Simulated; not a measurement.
# CH₄ (triplet): wave-function methods side by side at distance H1–H2 along a hydrogen transfer = 0.693 Å, cc-pVDZ, part 2 of 2

Gaussian basis; cc-pVDZ, core rule «outside noble gas», up to 1 orbitals frozen. The steps go on from the part before.

## (9) CASSCF and MRCISD+Q, 4 electrons in 4 orbitals

Contents of in.yaml:

```yaml
crystal:
  periodic: [false, false, false]
  atoms:
    - {symbol: H, position_ang: [-2.152947, 0.000000, 0.000000]}
    - {symbol: H, position_ang: [-1.459947, 0.000000, 0.000000]}
    - {symbol: C, position_ang: [0.200053, 0.000000, 0.000000]}
    - {symbol: H, position_ang: [0.614521, 0.000000, 0.996161]}
    - {symbol: H, position_ang: [0.614521, 0.000000, -0.996161]}
basis:
  gaussian: {orbitals: cc-pVDZ}
magnetization: {spin_polarized: false, initial_magnetization: 2}
correlation: {method: fic_mrcisd_q, electrons: outside_noble_gas, active_space: {window: {electrons: 4, orbitals: 4}}}
```

Run with:

```console
$ dft run in.yaml --threads 1 --pin off --events-out ev --progress --plain --max-ram 2746MiB --backend cpu
```

The log of the run, shortened:

```text
Functional definition: HF
  name "HF"
  cite "Fock, Z. Phys. 61, 126 (1930) doi:10.1007/BF01340294"
  parent pbe
[...]
302 factors; integrals over basis functions are off by at most 1.4e-3 eV
[...]
mean field -1089.08827068 eV, -40.0232557371 hartree, gradient 1.1e-6 eV, S^2 2.000000; 0 other end points of the search recorded, 0 dependent functions left out
reference -1089.08827068 eV, -40.0232557371 hartree; 6, 4 occupied and 28, 30 virtual orbitals, 302 factors
state -1089.56075953 eV, -40.0406193820 hartree
contracted CI cycle   1: correlation 0.00000000 eV, 0.0000000000 hartree, residual 1.68e1 eV
contracted CI cycle   2: correlation -3.63922213 eV, -0.1337389466 hartree, residual 2.49e0 eV
contracted CI cycle   3: correlation -3.72939385 eV, -0.1370526960 hartree, residual 5.75e-1 eV
contracted CI cycle   4: correlation -3.73465589 eV, -0.1372460723 hartree, residual 1.43e-1 eV
[...]
contracted CI cycle   3: correlation -3.72996203 eV, -0.1370735763 hartree, residual 7.66e-1 eV
contracted CI cycle   4: correlation -3.73950679 eV, -0.1374243399 hartree, residual 2.25e-1 eV
contracted CI cycle   5: correlation -3.74046866 eV, -0.1374596880 hartree, residual 7.57e-2 eV
contracted CI cycle   6: correlation -3.74056924 eV, -0.1374633840 hartree, residual 2.43e-2 eV
contracted CI cycle   7: correlation -3.74057863 eV, -0.1374637294 hartree, residual 8.64e-3 eV
contracted CI cycle   8: correlation -3.74057970 eV, -0.1374637686 hartree, residual 2.93e-3 eV
contracted CI cycle   9: correlation -3.74057983 eV, -0.1374637733 hartree, residual 8.92e-4 eV
state -1089.55645163 eV, -40.0404610696 hartree; corrected -1093.52238109 eV, -40.1862062890 hartree
state -1089.55645163 eV, -40.0404610696 hartree; corrected -1093.52238109 eV, -40.1862062890 hartree
WARN: the results are in doubt because another end's mean lies 0.004 eV lower, and its corrected mean 0.008 eV higher
Total energy: -1093.52238109 eV, -40.1862062890 hartree
In doubt: another end's mean lies 0.004 eV lower, and its corrected mean 0.008 eV higher
```

It took 0.94 s on 1 thread of AMD EPYC 7R13, shared host.

From the report: 18 determinants; active occupations 1.98, 1.00, 1.00, 0.02. Mind the lines of doubt at the end of the log.

## (10) CASSCF and NEVPT2, 4 electrons in 4 orbitals

in.yaml: that of step 9 with these lines changed.

```diff
@@ -11,2 +11,2 @@
 magnetization: {spin_polarized: false, initial_magnetization: 2}
-correlation: {method: fic_mrcisd_q, electrons: outside_noble_gas, active_space: {window: {electrons: 4, orbitals: 4}}}
+correlation: {method: sc_nevpt2, electrons: outside_noble_gas, active_space: {window: {electrons: 4, orbitals: 4}}}
```

Same command.

The log of the run, shortened:

```text
Functional definition: HF
  name "HF"
  cite "Fock, Z. Phys. 61, 126 (1930) doi:10.1007/BF01340294"
  parent pbe
[...]
302 factors; integrals over basis functions are off by at most 1.4e-3 eV
[...]
mean field -1089.08827068 eV, -40.0232557371 hartree, gradient 1.1e-6 eV, S^2 2.000000; 0 other end points of the search recorded, 0 dependent functions left out
reference -1089.08827068 eV, -40.0232557371 hartree; 6, 4 occupied and 28, 30 virtual orbitals, 302 factors
state -1089.56075953 eV, -40.0406193820 hartree
state -1089.56075953 eV, -40.0406193820 hartree; corrected -1092.68598787 eV, -40.1554694050 hartree
state -1089.55645163 eV, -40.0404610696 hartree
state -1089.55645163 eV, -40.0404610696 hartree; corrected -1092.67272702 eV, -40.1549820777 hartree
state -1089.56075953 eV, -40.0406193820 hartree; corrected -1092.68598787 eV, -40.1554694050 hartree
[...]
Total energy: -1092.68598787 eV, -40.1554694050 hartree
```

Wall time 0.43 s (1 thread of AMD EPYC 7R13, shared host).

From the report: 18 determinants; active occupations 1.98, 1.00, 1.00, 0.02.

## (11) CASSCF and MRCISD+Q, 8 electrons in 8 orbitals

in.yaml: that of step 10 with these lines changed.

```diff
@@ -11,2 +11,2 @@
 magnetization: {spin_polarized: false, initial_magnetization: 2}
-correlation: {method: sc_nevpt2, electrons: outside_noble_gas, active_space: {window: {electrons: 4, orbitals: 4}}}
+correlation: {method: fic_mrcisd_q, electrons: outside_noble_gas, active_space: {window: {electrons: 8, orbitals: 8}, shells: [{species: C, l: s, shell: 2}, {species: C, l: p, shell: 2}, {species: H, l: s, shell: 1}]}}
```

Same command.

The log of the run, shortened:

```text
Functional definition: HF
  name "HF"
  cite "Fock, Z. Phys. 61, 126 (1930) doi:10.1007/BF01340294"
  parent pbe
[...]
587 factors; integrals over basis functions are off by at most 2.3e-7 eV
[...]
mean field -1089.08827531 eV, -40.0232559071 hartree, gradient 1.1e-6 eV, S^2 2.000000; 0 other end points of the search recorded, 0 dependent functions left out
reference -1089.08827531 eV, -40.0232559071 hartree; 6, 4 occupied and 28, 30 virtual orbitals, 587 factors
state -1090.66296995 eV, -40.0811248678 hartree
contracted CI cycle   1: correlation 0.00000000 eV, 0.0000000000 hartree, residual 1.45e1 eV
contracted CI cycle   2: correlation -2.63025879 eV, -0.0966602277 hartree, residual 2.85e0 eV
contracted CI cycle   3: correlation -2.72744012 eV, -0.1002315755 hartree, residual 5.34e-1 eV
contracted CI cycle   4: correlation -2.73127897 eV, -0.1003726509 hartree, residual 1.25e-1 eV
contracted CI cycle   5: correlation -2.73147973 eV, -0.1003800285 hartree, residual 2.95e-2 eV
contracted CI cycle   6: correlation -2.73149025 eV, -0.1003804153 hartree, residual 6.39e-3 eV
contracted CI cycle   7: correlation -2.73149071 eV, -0.1003804323 hartree, residual 1.23e-3 eV
state -1090.66296995 eV, -40.0811248678 hartree; corrected -1093.50361306 eV, -40.1855165766 hartree
Total energy: -1093.50361306 eV, -40.1855165766 hartree
Checks for a lower state left out: starts, orbital_swaps
```

It took 2.5 s on 1 thread of AMD EPYC 7R13, shared host; peak memory 0.26 GiB.

From the report: 1,250 determinants; active occupations 1.98, 1.98, 1.98, 1.00, 1.00, 0.03, 0.02, 0.02.

## (12) CASSCF and NEVPT2, 8 electrons in 8 orbitals

in.yaml: that of step 11 with these lines changed.

```diff
@@ -11,2 +11,2 @@
 magnetization: {spin_polarized: false, initial_magnetization: 2}
-correlation: {method: fic_mrcisd_q, electrons: outside_noble_gas, active_space: {window: {electrons: 8, orbitals: 8}, shells: [{species: C, l: s, shell: 2}, {species: C, l: p, shell: 2}, {species: H, l: s, shell: 1}]}}
+correlation: {method: sc_nevpt2, electrons: outside_noble_gas, active_space: {window: {electrons: 8, orbitals: 8}, shells: [{species: C, l: s, shell: 2}, {species: C, l: p, shell: 2}, {species: H, l: s, shell: 1}]}}
```

Same command.

The log of the run:

```text
Functional definition: HF
  name "HF"
  cite "Fock, Z. Phys. 61, 126 (1930) doi:10.1007/BF01340294"
  parent pbe
  exchange = exact_x
  correlation = 0
587 factors; integrals over basis functions are off by at most 2.3e-7 eV
mean field evaluation 1: about -1088.1853 eV, gradient 1.1e1 eV
mean field evaluation 2: about -1088.1849 eV, gradient 1.1e1 eV
mean field evaluation 4: about -1089.0783 eV, gradient 1.1e0 eV
mean field evaluation 8: about -1089.0883 eV, gradient 3.7e-5 eV
mean field -1089.08827531 eV, -40.0232559071 hartree, gradient 1.1e-6 eV, S^2 2.000000; 0 other end points of the search recorded, 0 dependent functions left out
reference -1089.08827531 eV, -40.0232559071 hartree; 6, 4 occupied and 28, 30 virtual orbitals, 587 factors
state -1090.66296995 eV, -40.0811248678 hartree
state -1090.66296995 eV, -40.0811248678 hartree; corrected -1092.81477592 eV, -40.1602022786 hartree
Total energy: -1092.81477592 eV, -40.1602022786 hartree
Checks for a lower state left out: starts, orbital_swaps
```

It took 1.6 s on 1 thread of AMD EPYC 7R13, shared host.

From the report: 1,250 determinants; active occupations 1.98, 1.98, 1.98, 1.00, 1.00, 0.03, 0.02, 0.02.

## (13) How many determinants matter

Natural occupations of the CASSCF valence state about the gap (report; correlated orbitals 1 to 8): 1.981, 1.979, 1.977, 1.000, 1.000, 0.026, 0.020, 0.018. The count of effectively unpaired electrons, Σ n²(2 − n)², is 2.01; a single determinant of this spin has 2.

## (14) All levels against the top one

The yardstick is UCCSDT(Q), where the cluster series has nearly closed. Rows without a time come out of other runs: HF, MP2 and CCSD of CCSD(T), CCSDT of CCSDT(Q), CASSCF and MRCISD of the multireference runs. The times of RCCSD(T), UCCSD(T) include forces.

Differences are taken before rounding.

```csv
method,energy from the lowest RHF (meV),from UCCSDT(Q) (meV),time
RHF,0.0,+4429.0,
UHF,-193.6,+4235.4,
RMP2,-3571.0,+858.0,
UMP2,-3589.2,+839.8,
CISD,-4176.7,+252.3,0.79 s
RCCSD,-4348.9,+80.1,
UCCSD,-4351.5,+77.5,
RCCSD(T),-4413.0,+15.9,0.97 s
UCCSD(T),-4413.7,+15.3,1 s
BCCD(T),-4413.0,+16.0,0.7 s
RCCSDT,-4425.7,+3.3,
UCCSDT,-4426.6,+2.4,
RCCSDT(Q),-4428.1,+0.9,5 s
UCCSDT(Q),-4429.0,0,4.6 s
CASSCF pair,-472.5,+3956.5,
NEVPT2 pair,-3597.7,+831.3,0.43 s
CASSCF valence,-1574.7,+2854.3,
NEVPT2 valence,-3726.5,+702.5,1.6 s
MRCISD valence,-4306.2,+122.8,
MRCISD+Q valence,-4415.3,+13.7,2.5 s
```

Among the levels timed on like hardware and quicker than the yardstick, those that no quicker one beats, quickest first: NEVPT2 pair (0.43 s, +831.3 meV); BCCD(T) (0.7 s, +16.0 meV); RCCSD(T) (0.97 s, +15.9 meV); UCCSD(T) (1 s, +15.3 meV); MRCISD+Q valence (2.5 s, +13.7 meV).

Not comparable, so not listed: CASSCF and MRCISD+Q, 4 electrons in 4 orbitals (they don't share determinant, frozen orbitals or solution with the rows shown, or repeat one).

## (15) Results

This closing draws on all 2 parts.

| quantity | value |
| --- | --- |
| UCCSDT(Q) below the RHF energy | -4.4290 eV |
| RMP2 from UCCSDT(Q) | +858.0 meV |
| UMP2 from UCCSDT(Q) | +839.8 meV |
| RCCSD from UCCSDT(Q) | +80.1 meV |
| RCCSD(T) from UCCSDT(Q) | +15.9 meV |
| UCCSD(T) from UCCSDT(Q) | +15.3 meV |
| RCCSDT(Q) from UCCSDT(Q) | +0.9 meV |
| NEVPT2 pair from UCCSDT(Q) | +831.3 meV |
| NEVPT2 valence from UCCSDT(Q) | +702.5 meV |
| MRCISD+Q valence from UCCSDT(Q) | +13.7 meV |
| levels within 1 kcal/mol (43 meV) | RCCSD(T), UCCSD(T), BCCD(T), RCCSDT, UCCSDT, RCCSDT(Q), MRCISD+Q valence |
| T1 diagnostic | 0.023 |
| effectively unpaired electrons | 2.01 |

**Reading.** RCCSD(T) lands +15.9 meV from the yardstick (0.4 % of the correlation energy). One determinant dominates. Of the multireference levels listed MRCISD+Q valence comes nearest in total energy (+13.7 meV), which doesn't show that its space is the better one. These misses are within one basis, not against nature; the frozen cores of restricted and unrestricted runs differ, which can shift their rows.

MRCISD+Q valence reaches 13.7 meV from the reference in 2.5 s, where UCCSDT(Q) took 4.6 s; the quickest level in the cost chart, NEVPT2 pair, takes 0.43 s and misses by 831.3 meV.
